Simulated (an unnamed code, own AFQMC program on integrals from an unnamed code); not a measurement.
# BHO (singlet): AFQMC on the coupled-cluster ladder, cc-pVQZ, part 2 of 2

unnamed code, Gaussian basis, and an in-house AFQMC program on its integrals; all values are calculated; cc-pVQZ, frozen cores. The steps go on from the part before.

## Step 9: wB97M-V (unrestricted)

Input file in.yaml:

```yaml
crystal:
  periodic: [false, false, false]
  atoms:
    - {symbol: B, position_ang: [0.000000, 0.000000, 1.165459]}
    - {symbol: O, position_ang: [0.000000, 0.000000, -0.106612]}
    - {symbol: H, position_ang: [0.000000, 0.000000, -1.058847]}
basis:
  gaussian: {orbitals: cc-pVQZ}
magnetization: {spin_polarized: true, initial_magnetization: 0}
hamiltonian: {xc: {name: wB97M-V}}
output: {orbitals: {seedname: orbitals}}
```

Started as:

```
dft run in.yaml --threads 1 --pin off --events-out ev --progress --plain --max-ram 5632MiB --backend cpu
```

Standard output, shortened:

```text
Functional definition: wB97M-V
  name "wB97M-V"
  cite "Mardirossian & Head-Gordon, J. Chem. Phys. 144, 214110 (2016) doi:10.1063/1.4952647"
  cite "Becke, J. Chem. Phys. 107, 8554 (1997) doi:10.1063/1.475007"
  cite "Vydrov & Van Voorhis, J. Chem. Phys. 133, 244103 (2010) doi:10.1063/1.3521275"
  # Of w^i u^j: cxij and so on, Table III.
[...]
  gx(w, u) = 1 - cx + cx01*u + cx10*w
  gss(w, u) = css00 + css04*u^4 + css10*w + css20*w^2 + css43*w^4*u^3
  gos(w, u) = cos00 + cos10*w + (cos20 + cos21*u)*w^2 + (cos60 + cos61*u)*w^6
[...]
      + integral(e_c_pw_mod_opposite_spin*gos(b97_w_opposite, b97_u_opposite)) + vv10(b, c)
421 factors; their error is unknown
124 factors; integrals over basis functions are off by at most 2.4e-5 eV
[...]
mean field -2738.78569526 eV, -100.6485178853 hartree, gradient 1.9e-5 eV, S^2 0.000000; 0 other end points of the search recorded, 0 dependent functions left out
reference -2738.78572830 eV, -100.6485190994 hartree; 7, 7 occupied and 133, 133 virtual orbitals, 421 factors
Total energy: -2738.78572830 eV, -100.6485190994 hartree
```

Wall time 3.3 s (1 thread of AMD EPYC 7R13 (Zen 3), shared host); peak memory 1.1 GiB.

From the report: ⟨S²⟩ of the determinant 0.000 (pure singlet: 0.00).

## Step 10: B2PLYP (unrestricted)

Edit in.yaml of step 9 so:

```diff
@@ -9,3 +9,3 @@
 magnetization: {spin_polarized: true, initial_magnetization: 0}
-hamiltonian: {xc: {name: wB97M-V}}
-output: {orbitals: {seedname: orbitals}}
+hamiltonian: {xc: {name: B2PLYP}}
+correlation: {electrons: outside_noble_gas}
```

The command is unchanged.

Standard output, shortened:

```text
Functional definition: B2PLYP
  name "B2PLYP"
  cite "Grimme, J. Chem. Phys. 124, 034108 (2006) doi:10.1063/1.2148954"
  cite "Becke, Phys. Rev. A 38, 3098 (1988) doi:10.1103/PhysRevA.38.3098"
  cite "Lee, Yang & Parr, Phys. Rev. B 37, 785 (1988) doi:10.1103/PhysRevB.37.785"
[...]
856 factors; integrals over basis functions are off by at most 1.3e-3 eV
[...]
mean field -2734.79875538 eV, -100.5020005472 hartree, gradient 2.0e-6 eV, S^2 0.000000; 0 other end points of the search recorded, 0 dependent functions left out
2 core orbitals not correlated: weight in the atoms' cores, before any rotation towards them, 1.000 or more for the frozen orbitals, at most 0.000 for the correlated occupied ones
reference -2734.79886289 eV, -100.5020044980 hartree; 5, 5 occupied and 133, 133 virtual orbitals, 856 factors
second order -11.08462283 eV of doubles, -0.00000000 eV of singles
Total energy: -2737.79171105 eV, -100.6119896394 hartree
```

Wall time 2.6 s (1 thread of AMD EPYC 7R13 (Zen 3), shared host); peak memory 1.6 GiB.

From the report: ⟨S²⟩ of the determinant 0.000 (pure singlet: 0.00).

## Step 11: Phaseless AFQMC, CISD trial on RHF

It reads the integrals that the CCSD(T) run on this determinant wrote.

Started as:

```
afqmc ham --method phaseless --trial cisd --walkers 400 --populations 10 --least-time 60 --time-step 0.005 --steps-per-block 50 --equilibration-blocks 28 --max-blocks 4000 --target-error 0.00019 --factor-cut 1e-05 --seed 1258 --release-times 0.24,0.51,0.99,1.62,2.4 --release-step 0.03 --release-every 3 --taylor-order 6
```

Standard output:

```text
orbitals 138  electrons 5 5  factors 856 of 856
reference energy -100.14323634 Eh
CCSD correlation -0.34895621 Eh in 10 cycles, weight of the determinant in the CISD state 0.8901
energy of the start -100.492180 Eh
 block  time / (1/Eh)  mean weight  energy / Eh
     1     0.250  0.9999  -100.492348
     2     0.500  1.0011  -100.495534
     3     0.750  0.9991  -100.503945
     4     1.000  0.9999  -100.502123
     5     1.250  0.9992  -100.502991
     6     1.500  0.9988  -100.500474
     7     1.750  1.0003  -100.502131
     8     2.000  1.0014  -100.502148
     9     2.250  0.9995  -100.502000
    10     2.500  1.0013  -100.506819
    11     2.750  0.9993  -100.508557
    16     4.000  0.9991  -100.507973
    21     5.250  1.0010  -100.502640
    26     6.500  1.0003  -100.503468
    31     7.750  0.9997  -100.508109
    36     9.000  0.9995  -100.508486
    41    10.250  0.9999  -100.503157
    46    11.500  1.0009  -100.506197
    51    12.750  1.0009  -100.506984
    56    14.000  1.0015  -100.505493
    61    15.250  1.0007  -100.508207
    66    16.500  0.9997  -100.511032
    71    17.750  1.0001  -100.505926
    76    19.000  1.0021  -100.508482
    81    20.250  0.9997  -100.509494
    86    21.500  1.0009  -100.507625
    91    22.750  0.9986  -100.508118
    96    24.000  1.0005  -100.506142
   101    25.250  0.9997  -100.507061
   106    26.500  1.0018  -100.502779
   111    27.750  1.0012  -100.510911
   116    29.000  1.0009  -100.501167
   121    30.250  1.0017  -100.500552
   126    31.500  0.9999  -100.504047
   131    32.750  1.0027  -100.505405
   136    34.000  1.0002  -100.506310
   141    35.250  1.0016  -100.506933
   146    36.500  1.0001  -100.505092
   151    37.750  0.9991  -100.506772
   156    39.000  0.9980  -100.506026
   161    40.250  1.0002  -100.506807
   166    41.500  1.0000  -100.503627
   171    42.750  0.9988  -100.509997
   176    44.000  0.9995  -100.503813
   181    45.250  1.0009  -100.509368
   186    46.500  0.9996  -100.501300
   191    47.750  0.9992  -100.504793
   196    49.000  0.9993  -100.508694
   201    50.250  1.0019  -100.507992
   206    51.500  0.9992  -100.505674
   211    52.750  1.0002  -100.510545
   216    54.000  1.0006  -100.501817
error from the spread of 10 populations
released: time / (1/Eh)  energy / Eh  error  mean overlap
  0.24  -100.506214  0.000253  1.0018
  0.51  -100.506905  0.000290  0.9905
  0.99  -100.506931  0.000241  0.9772
  1.62  -100.507810  0.000255  0.9438
  2.40  -100.507623  0.000827  0.9151
energy -100.506352 +/- 0.000187 Eh
```

Energy -2734.9172 ± 0.0051 eV. Caveats: constraint bias not in the error.

## Step 12: Phaseless AFQMC, single-determinant trial on RHF

It reads the integrals that the CCSD(T) run on this determinant wrote.

Started as:

```
afqmc ham --method phaseless --trial hf --walkers 400 --populations 10 --least-time 40 --time-step 0.005 --steps-per-block 20 --equilibration-blocks 112 --max-blocks 4000 --target-error 0.0009500000000000001 --factor-cut 1e-05 --seed 6682 --taylor-order 6
```

Standard output:

```text
orbitals 138  electrons 5 5  factors 856 of 856
reference energy -100.14323634 Eh
CCSD correlation -0.34895621 Eh in 10 cycles, weight of the determinant in the CISD state 0.8901
energy of the start -100.143237 Eh
 block  time / (1/Eh)  mean weight  energy / Eh
     1     0.100  1.0024  -100.280757
     2     0.200  1.0041  -100.336087
     3     0.300  1.0032  -100.377817
     4     0.400  1.0009  -100.408240
     5     0.500  1.0007  -100.413612
     6     0.600  1.0013  -100.441227
     7     0.700  1.0001  -100.445768
     8     0.800  1.0004  -100.455921
     9     0.900  1.0012  -100.468060
    10     1.000  1.0011  -100.481471
    29     2.900  1.0008  -100.508827
    57     5.700  0.9998  -100.522756
    85     8.500  1.0006  -100.519123
   113    11.300  0.9981  -100.490761
   141    14.100  0.9994  -100.491371
   169    16.900  0.9996  -100.503643
   197    19.700  1.0013  -100.531612
   225    22.500  1.0005  -100.503092
   253    25.300  0.9997  -100.486903
   281    28.100  0.9985  -100.474028
   309    30.900  0.9995  -100.535331
   337    33.700  1.0015  -100.527586
   365    36.500  1.0022  -100.509562
   393    39.300  1.0007  -100.500995
   421    42.100  0.9982  -100.502762
   449    44.900  0.9995  -100.522230
   477    47.700  1.0008  -100.476125
   505    50.500  1.0018  -100.508759
   533    53.300  1.0010  -100.500997
   561    56.100  1.0015  -100.514954
   589    58.900  0.9987  -100.507552
   617    61.700  0.9970  -100.488971
   645    64.500  0.9999  -100.517212
   673    67.300  1.0017  -100.487696
   701    70.100  0.9983  -100.496417
   729    72.900  1.0010  -100.542544
   757    75.700  0.9997  -100.515285
   785    78.500  0.9999  -100.492669
   813    81.300  1.0025  -100.513748
   841    84.100  1.0011  -100.539324
   869    86.900  1.0016  -100.509980
   897    89.700  1.0011  -100.513400
   925    92.500  0.9982  -100.504241
   953    95.300  1.0024  -100.511680
   981    98.100  1.0015  -100.492473
  1009   100.900  0.9981  -100.512813
  1037   103.700  1.0023  -100.507709
  1065   106.500  0.9994  -100.486203
  1093   109.300  1.0006  -100.505942
  1121   112.100  0.9984  -100.527719
  1149   114.900  1.0000  -100.516156
error from the spread of 10 populations
energy -100.507128 +/- 0.001520 Eh
```

Energy -2734.9383 ± 0.0414 eV. Caveats: constraint bias not in the error; error above the target.

## Step 13: Free-projection AFQMC, CISD trial on RHF

It reads the integrals that the CCSD(T) run on this determinant wrote.

Started as:

```
afqmc ham --method free --trial cisd --walkers 400 --time-step 0.03 --max-blocks 4000 --target-error 0.00038 --factor-cut 1e-05 --seed 2027 --times 0,0.21,0.42,0.81,1.2,1.8,2.4,3 --taylor-order 8
```

Standard output:

```text
orbitals 138  electrons 5 5  factors 856 of 856
reference energy -100.14323634 Eh
CCSD correlation -0.34895621 Eh in 10 cycles, weight of the determinant in the CISD state 0.8901
repeat  energy at the last time / Eh  error
    10  -100.506043  0.001293
    20  -100.506490  0.000977
    30  -100.506487  0.000859
    40  -100.505746  0.000722
    50  -100.505832  0.000643
    60  -100.506045  0.000589
    70  -100.506440  0.000578
    80  -100.506408  0.000515
    90  -100.506288  0.000467
   100  -100.506480  0.000439
   110  -100.506252  0.000414
   120  -100.506297  0.000400
   130  -100.506465  0.000377
time / (1/Eh)  energy / Eh  error  mean overlap
  0.00  -100.492419  0.000137  1.1235
  0.21  -100.501522  0.000145  1.1231
  0.42  -100.504114  0.000140  1.1211
  0.81  -100.505892  0.000166  1.1142
  1.20  -100.506326  0.000180  1.1072
  1.80  -100.506511  0.000213  1.1184
  2.40  -100.507015  0.000372  1.1008
  3.00  -100.506504  0.000376  1.0918
energy -100.506504 +/- 0.000376 Eh
```

Energy -2734.9213 ± 0.0102 eV. Caveats: remainder of the start not in the error.

## Step 14: UHF

Edit in.yaml of step 10 so:

```diff
@@ -9,3 +9,3 @@
 magnetization: {spin_polarized: true, initial_magnetization: 0}
-hamiltonian: {xc: {name: B2PLYP}}
-correlation: {electrons: outside_noble_gas}
+hamiltonian: {xc: hf}
+output: {orbitals: {seedname: orbitals}}
```

Started as:

```
dft run in.yaml --threads 1 --pin off --events-out ev --progress --plain --max-ram 16896MiB --backend cuda --devices 0, --max-vram 18GiB
```

Standard output:

```text
Functional definition: HF
  name "HF"
  cite "Fock, Z. Phys. 61, 126 (1930) doi:10.1007/BF01340294"
  parent pbe
  exchange = exact_x
  correlation = 0
510 factors; their error is unknown
mean field evaluation 1: about -2723.1882 eV, gradient 2.3e1 eV
mean field evaluation 2: about -2724.3138 eV, gradient 1.5e1 eV
mean field evaluation 4: about -2725.0264 eV, gradient 3.3e-1 eV
mean field evaluation 8: about -2725.0363 eV, gradient 2.0e-3 eV
mean field evaluation 16: about -2724.3809 eV, gradient 3.4e0 eV
mean field evaluation 32: about -2716.6466 eV, gradient 1.4e1 eV
mean field -2725.03626384 eV, -100.1432356002 hartree, gradient 3.5e-5 eV, S^2 0.000000; 0 other end points of the search recorded, 0 dependent functions left out
reference -2725.03626384 eV, -100.1432356002 hartree; 7, 7 occupied and 133, 133 virtual orbitals, 510 factors
Total energy: -2725.03626384 eV, -100.1432356002 hartree
```

It took 2.9 s on 1 × NVIDIA H100 80GB HBM3 with 1 thread of AMD EPYC 7R13 (Zen 3), shared host; peak host memory 1.8 GiB.

From the report: ⟨S²⟩ of the determinant 0.000 (pure singlet: 0.00).

## Step 15: AFQMC on the ladder

On the RHF determinant, counted from CCSD(T) (a yardstick, not exact):

```csv
level,energy (eV),from CCSD(T) (kcal/mol),statistical error (kcal/mol)
HF,-2725.0363,+227.82,
MP2,-2734.2483,+15.39,
CCSD,-2734.5319,+8.85,
CCSD(T),-2734.9156,0.00,
"Phaseless AFQMC, CISD trial, step 0.005, 400 walkers",-2734.9172,-0.04,0.12
"Phaseless AFQMC, single-determinant trial, step 0.005, 400 walkers",-2734.9383,-0.52,0.95
"Free-projection AFQMC, CISD trial, step 0.03, 400 walkers",-2734.9213,-0.13,0.24
```

The functionals' totals stand on their own zeros and serve differences with other points: PBE -2736.176 eV; r2SCAN -2737.929 eV; PBE0 -2736.255 eV; B3LYP -2739.724 eV; wB97M-V -2738.786 eV; B2PLYP -2737.792 eV.

## Step 16: What came out

This closing draws on all 2 parts.

```
                                                     quantity                  value
              Phaseless AFQMC, CISD trial on RHF from CCSD(T)  -0.04 ± 0.12 kcal/mol
Phaseless AFQMC, single-determinant trial on RHF from CCSD(T)  -0.52 ± 0.95 kcal/mol
        Free-projection AFQMC, CISD trial on RHF from CCSD(T)  -0.13 ± 0.24 kcal/mol
```

**Reading.** On RHF the phaseless walk with the CISD trial lies -0.04 kcal/mol from CCSD(T), within three error bars. Free projection has no constraint; at the last time it gives -0.13 ± 0.24 kcal/mol. Error bars are statistical and leave out the constraint, the time step and what remains of the start.
